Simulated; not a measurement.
bcc Na was calculated with HSE06 (PAW).

Run with plane-wave cutoff 500 eV, 3×3×3 k mesh, Fermi–Dirac smearing 0.1 eV, cell of 54 sites, scalar-relativistic PAW data made under PBE.

Task: What does this level give for the vacancy formation energy and vacancy formation energy before relaxation?

Result: 
- vacancy formation energy: 0.39 eV
- vacancy formation energy before relaxation: 0.44 eV

Measured, for comparison: vacancy formation energy 0.36 eV (temperature not stated, not corrected to a static lattice, monovacancy; as tabulated in Riffe and Christensen (2024), arXiv:2406.09527). Computed less measured: vacancy formation energy +0.030 eV.

Note: the k mesh is coarse; hybrids on metals are sensitive to the k mesh and can open a false gap; energies are extrapolated to zero smearing, and mesh and cell size move such values by some hundredths of an eV or more.

Static lattice: no zero-point or thermal effects.

The program is a first-principles code.
